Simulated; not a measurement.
# Li2− (doublet): one geometry, many settings at distance Li1–Li2 = 4.202 Å

Aim: run Li2− (doublet) at one geometry under a spread of methods and options, and see what each costs and gives.

The runs use an electronic-structure code, Gaussian basis; the settings change from run to run.

44 further runs of the same task are left out: 27 for a known fault of the program, 16 that didn't finish, 1 set aside as unsound or not needed.

### Step 1. What is computed

The geometry derives from a PBE0/def2-TZVPD stationary point (not a proven minimum). One bond is set to the value named and the two fragments are kept rigid.

2 atoms, charge -1, spin multiplicity 2.

Atoms are counted from 1 here; the program's logs count them from 0.

No contacts short enough for the rule that draws bonds.

### Step 2. CCSD(T) on UHF/def2-TZVP

Input file in.yaml:

```yaml
crystal:
  periodic: [false, false, false]
  atoms:
    - {symbol: Li, position_ang: [0.000000, 0.000000, 0.000000]}
    - {symbol: Li, position_ang: [0.000000, 0.000000, 4.202000]}
basis:
  gaussian: {orbitals: def2-TZVP}
total_charge: -1
magnetization: {spin_polarized: true, initial_magnetization: 1}
correlation: {method: ccsd_t, electrons: outside_noble_gas}
```

The run is started by

```console
dft run in.yaml --threads 1 --pin off --events-out ev --progress --plain --max-ram 2393MiB
```

Output, shortened:

```text
Functional definition: HF
  name "HF"
  cite "Fock, Z. Phys. 61, 126 (1930) doi:10.1007/BF01340294"
  parent pbe
[...]
305 factors; integrals over basis functions are off by at most 1.7e-4 eV
[...]
mean field -404.86549235 eV, -14.8785324162 hartree, gradient 6.6e-6 eV, S^2 1.225059; 14 other end points of the search recorded, 0 dependent functions left out
determinant -404.86549235 eV, -14.8785324162 hartree, with singles and doubles -405.51315616 eV, -14.9023336221 hartree
determinant -404.59114855 eV, -14.8684504676 hartree, with singles and doubles -405.38388792 eV, -14.8975831021 hartree
determinant -403.57321263 eV, -14.8310420124 hartree, with singles and doubles -404.72140864 eV, -14.8732374376 hartree
determinant -403.09519737 eV, -14.8134752757 hartree, with singles and doubles -403.82481411 eV, -14.8402881961 hartree
determinant -402.58593209 eV, -14.7947601217 hartree, with singles and doubles -404.42753161 eV, -14.8624376558 hartree
determinant -402.47856439 eV, -14.7908144317 hartree, with singles and doubles -403.81288579 eV, -14.8398498385 hartree
determinant -402.33811933 eV, -14.7856531706 hartree, with singles and doubles -403.34087944 eV, -14.8225039252 hartree
determinant -402.29722147 eV, -14.7841502023 hartree, with singles and doubles -404.18562456 eV, -14.8535477358 hartree
determinant -402.12232997 eV, -14.7777230580 hartree, with singles and doubles -404.11116017 eV, -14.8508112199 hartree
determinant -404.86549235 eV, -14.8785324162 hartree, with singles and doubles -405.54529093 eV, -14.9035145531 hartree
determinant -404.59114855 eV, -14.8684504676 hartree, with singles and doubles -405.46238856 eV, -14.9004679474 hartree
determinant -404.51096760 eV, -14.8655038719 hartree, with singles and doubles -405.40389838 eV, -14.8983184728 hartree
2 core orbitals not correlated: weight in the atoms' cores, before any rotation towards them, 1.000 or more for the frozen orbitals, at most 0.000 for the correlated occupied ones
reference -404.86549235 eV, -14.8785324162 hartree; 2, 1 occupied and 24, 25 virtual orbitals, 305 factors
second order -0.24528155 eV of doubles, -0.00000000 eV of singles
cycle   1  -0.67979794 eV  change    6.3e-7 eV  update   2.6e-6
perturbative correction -0.00464892 eV, -0.0001708447 hartree
Total energy: -405.54993922 eV, -14.9036853746 hartree
```

It took 0.81 s on 1 thread of Arm Neoverse V1, shared host.

From the report: ⟨S²⟩ of the determinant 1.225 (pure doublet: 0.75); correlation -0.6844 eV; T1 0.123; largest double amplitude 0.21.

### Step 3. NEVPT4(SD)(3,7)/x2c-TZVPPall

Input file in.yaml:

```yaml
crystal:
  periodic: [false, false, false]
  atoms:
    - {symbol: Li, position_ang: [0.000000, 0.000000, 0.000000]}
    - {symbol: Li, position_ang: [0.000000, 0.000000, 4.202000]}
basis:
  gaussian: {orbitals: x2c-TZVPPall, point_charges: [{charge: -0.50, position_ang: [3.729, 0.202, 0.384]}]}
total_charge: -1
magnetization: {spin_polarized: false, initial_magnetization: 1}
correlation: {method: fic_nevpt4_sd, electrons: outside_noble_gas, active_space: {window: {electrons: 3, orbitals: 7}, states: [{multiplicity: 2, weights: [1, 1, 1, 1]}], root: 0}}
scf: {lower_state_search: light}
```

Same command.

Output, shortened:

```text
Functional definition: HF
  name "HF"
  cite "Fock, Z. Phys. 61, 126 (1930) doi:10.1007/BF01340294"
  parent pbe
[...]
558 factors; integrals over basis functions are off by at most 1.8e-7 eV
[...]
mean field -403.33792411 eV, -14.8223953188 hartree, gradient 1.9e-6 eV, S^2 0.750000; 5 other end points of the search recorded, 0 dependent functions left out
reference -403.33792411 eV, -14.8223953188 hartree; 4, 3 occupied and 34, 35 virtual orbitals, 558 factors
state -404.17339539 eV, -14.8530983218 hartree
state -403.46381962 eV, -14.8270218935 hartree
state -402.62412097 eV, -14.7961635371 hartree
state -402.47446408 eV, -14.7906637481 hartree
state -404.17339539 eV, -14.8530983218 hartree; corrected -404.27334340 eV, -14.8567713436 hartree
state -403.46381962 eV, -14.8270218935 hartree; corrected -403.62085540 eV, -14.8327928520 hartree
state -402.62412097 eV, -14.7961635371 hartree; corrected -402.77432124 eV, -14.8016832952 hartree
state -402.47446408 eV, -14.7906637481 hartree; corrected -402.61450594 eV, -14.7958101914 hartree
Total energy: -404.27334340 eV, -14.8567713436 hartree
Relativity: scalar
```

It took 2 s on 1 thread of Arm Neoverse V1, shared host.

From the report: 147 determinants; active occupations (of the averaged states) 1.44, 0.82, 0.26, 0.24, 0.17, 0.04, 0.01.

### Step 4. CCSD(T) on UHF/cc-pVTZ-DK

Input file in.yaml:

```yaml
crystal:
  periodic: [false, false, false]
  atoms:
    - {symbol: Li, position_ang: [0.000000, 0.000000, 0.000000]}
    - {symbol: Li, position_ang: [0.000000, 0.000000, 4.202000]}
basis:
  gaussian: {orbitals: cc-pVTZ-DK}
total_charge: -1
magnetization: {spin_polarized: true, initial_magnetization: 1}
correlation: {method: ccsd_t, electrons: outside_noble_gas}
accuracy: high
scf: {omitted_lower_state_checks: [cluster_reference]}
```

The command is unchanged.

Output, shortened:

```text
Functional definition: HF
  name "HF"
  cite "Fock, Z. Phys. 61, 126 (1930) doi:10.1007/BF01340294"
  parent pbe
[...]
797 factors; integrals over basis functions are off by at most 1.9e-9 eV
[...]
mean field -405.06045921 eV, -14.8856973162 hartree, gradient 3.7e-8 eV, S^2 1.348483; 11 other end points of the search recorded, 0 dependent functions left out
2 core orbitals not correlated: weight in the atoms' cores, before any rotation towards them, 1.000 or more for the frozen orbitals, at most 0.000 for the correlated occupied ones
reference -405.06045921 eV, -14.8856973162 hartree; 2, 1 occupied and 56, 57 virtual orbitals, 797 factors
second order -0.26860133 eV of doubles, -0.00000000 eV of singles
cycle   1  -0.36121113 eV  change   -9.3e-2 eV  update   7.4e-2
[...]
cycle  32  -0.66695008 eV  change   1.1e-10 eV  update  3.2e-10
perturbative correction -0.01329146 eV, -0.0004884522 hartree
Total energy: -405.74070075 eV, -14.9106957318 hartree
Relativity: scalar
Checks for a lower state left out: cluster_reference
```

It took 2.1 s on 1 thread of Arm Neoverse V1, shared host; peak memory 0.26 GiB.

From the report: ⟨S²⟩ of the determinant 1.348 (pure doublet: 0.75); correlation -0.6802 eV; T1 0.145; largest double amplitude 0.13. The determinant is far from a pure spin state, so its energy mixes those of several spin states (harmless only where they are near-degenerate, as at dissociation).

### Step 5. MRCISD+Q(3,8)/cc-pVDZ

Input file in.yaml:

```yaml
crystal:
  periodic: [false, false, false]
  atoms:
    - {symbol: Li, position_ang: [0.000000, 0.000000, 0.000000]}
    - {symbol: Li, position_ang: [0.000000, 0.000000, 4.202000]}
basis:
  gaussian: {orbitals: cc-pVDZ}
total_charge: -1
magnetization: {spin_polarized: false, initial_magnetization: 1}
correlation: {method: fic_mrcisd_q, electrons: outside_noble_gas, active_space: {window: {electrons: 3, orbitals: 8}}}
accuracy: high
```

Launched as before.

Output, shortened:

```text
Functional definition: HF
  name "HF"
  cite "Fock, Z. Phys. 61, 126 (1930) doi:10.1007/BF01340294"
  parent pbe
[...]
542 factors; integrals over basis functions are off by at most 2.7e-9 eV
[...]
mean field -404.56610736 eV, -14.8675302206 hartree, gradient 2.9e-8 eV, S^2 0.750000; 11 other end points of the search recorded, 0 dependent functions left out
reference -404.43805820 eV, -14.8628245008 hartree; 4, 3 occupied and 24, 25 virtual orbitals, 542 factors
state -405.54704022 eV, -14.9035788384 hartree
contracted CI cycle   1: correlation 0.00000000 eV, 0.0000000000 hartree, residual 9.19e-1 eV
contracted CI cycle   2: correlation -0.07153141 eV, -0.0026287308 hartree, residual 3.20e-1 eV
contracted CI cycle   3: correlation -0.07974317 eV, -0.0029305076 hartree, residual 1.11e-1 eV
contracted CI cycle   4: correlation -0.08076420 eV, -0.0029680297 hartree, residual 3.65e-2 eV
contracted CI cycle   5: correlation -0.08086099 eV, -0.0029715864 hartree, residual 1.26e-2 eV
contracted CI cycle   6: correlation -0.08087254 eV, -0.0029720111 hartree, residual 3.82e-3 eV
contracted CI cycle   7: correlation -0.08087348 eV, -0.0029720456 hartree, residual 1.11e-3 eV
contracted CI cycle   8: correlation -0.08087356 eV, -0.0029720486 hartree, residual 3.18e-4 eV
contracted CI cycle   9: correlation -0.08087357 eV, -0.0029720489 hartree, residual 1.00e-4 eV
contracted CI cycle  10: correlation -0.08087357 eV, -0.0029720489 hartree, residual 3.17e-5 eV
contracted CI cycle  11: correlation -0.08087357 eV, -0.0029720489 hartree, residual 9.02e-6 eV
state -405.54704022 eV, -14.9035788384 hartree; corrected -405.62867717 eV, -14.9065789411 hartree
Total energy: -405.62867717 eV, -14.9065789411 hartree
```

Run time: 2.4 s. Hardware: 1 thread of Arm Neoverse V1, shared host.

From the report: 64 determinants; active occupations 1.72, 0.97, 0.16, 0.05, 0.05, 0.02, 0.02, 0.01.

### Step 6. CCSDT on ROHF/aug-cc-pVDZ

Input file in.yaml:

```yaml
crystal:
  periodic: [false, false, false]
  atoms:
    - {symbol: Li, position_ang: [0.000000, 0.000000, 0.000000]}
    - {symbol: Li, position_ang: [0.000000, 0.000000, 4.202000]}
basis:
  gaussian: {orbitals: aug-cc-pVDZ}
total_charge: -1
magnetization: {spin_polarized: false, initial_magnetization: 1}
correlation: {method: ccsdt, electrons: outside_noble_gas, diis_vectors: 1}
output: {forces: true}
```

Same command.

Output, shortened:

```text
Functional definition: HF
  name "HF"
  cite "Fock, Z. Phys. 61, 126 (1930) doi:10.1007/BF01340294"
  parent pbe
[...]
725 factors; integrals over basis functions are off by at most 1.4e-7 eV
[...]
mean field -404.66174757 eV, -14.8710449335 hartree, gradient 2.3e-6 eV, S^2 0.750000; 29 other end points of the search recorded, 0 dependent functions left out
[...]
determinant -404.66174757 eV, -14.8710449335 hartree, with singles and doubles -405.63904084 eV, -14.9069597987 hartree
determinant -404.54481467 eV, -14.8667477289 hartree, with singles and doubles -405.67979083 eV, -14.9084573333 hartree
determinant -403.73408873 eV, -14.8369541000 hartree, with singles and doubles -405.01543491 eV, -14.8840427036 hartree
determinant -403.69687449 eV, -14.8355865021 hartree, with singles and doubles -404.76603748 eV, -14.8748775172 hartree
[...]
determinant -404.45170191 eV, -14.8633258981 hartree, with singles and doubles -405.65254601 eV, -14.9074561047 hartree
unrestricted determinant -405.01486155 eV, -14.8840216329 hartree, S^2 1.3371
2 core orbitals not correlated: weight in the atoms' cores, before any rotation towards them, 1.000 or more for the frozen orbitals, at most 0.000 for the correlated occupied ones
reference -404.54481467 eV, -14.8667477289 hartree; 2, 1 occupied and 42, 43 virtual orbitals, 725 factors
second order -0.66885724 eV of doubles, -0.07045105 eV of singles
cycle   1  -0.92307543 eV  change   -1.8e-1 eV  update   1.0e-1
[...]
cycle  47  -1.16150965 eV  change   -5.0e-8 eV  update   3.6e-7
[...]
Total energy: -405.70632432 eV, -14.9094324211 hartree
Atom 0 at     0.000000     0.000000     0.000000 Å, force     0.000000    -0.000000     0.239210 eV/Å
Atom 1 at     0.000000     0.000000     4.202000 Å, force    -0.000000     0.000000    -0.239210 eV/Å
Dipole moment:     0.000000    -0.000000     0.000000 e Å
```

It took 40 s on 1 thread of Arm Neoverse V1, shared host; peak memory 0.31 GiB.

From the report: correlation -1.1615 eV; T1 0.077; largest double amplitude 0.16.

### Step 7. The runs in one table

| level | correlated | functions | energy (eV) | time |
| --- | --- | --- | --- | --- |
| CCSD(T) on UHF/def2-TZVP | outside noble gas | 28 | -405.5499 | 0.81 s |
| NEVPT4(SD)(3,7)/x2c-TZVPPall (lowest root of an average, beside a point charge) | outside noble gas | 38 | -404.2733 | 2 s |
| CCSD(T) on UHF/cc-pVTZ-DK | outside noble gas | 60 | -405.7407 | 2.1 s |
| MRCISD+Q(3,8)/cc-pVDZ | outside noble gas | 28 | -405.6287 | 2.4 s |
| CCSDT on ROHF/aug-cc-pVDZ | outside noble gas | 46 | -405.7063 | 40 s |

### Step 8. Results

```
quantity                             value
    runs                                 5
quickest  CCSD(T) on UHF/def2-TZVP, 0.81 s
 slowest   CCSDT on ROHF/aug-cc-pVDZ, 40 s
```

What this shows: Total energies in different bases, with other cores or another treatment of relativity can't be set against each other. CCSDT on ROHF/aug-cc-pVDZ took 49 times as long as CCSD(T) on UHF/def2-TZVP; the jobs differ in more than the method.
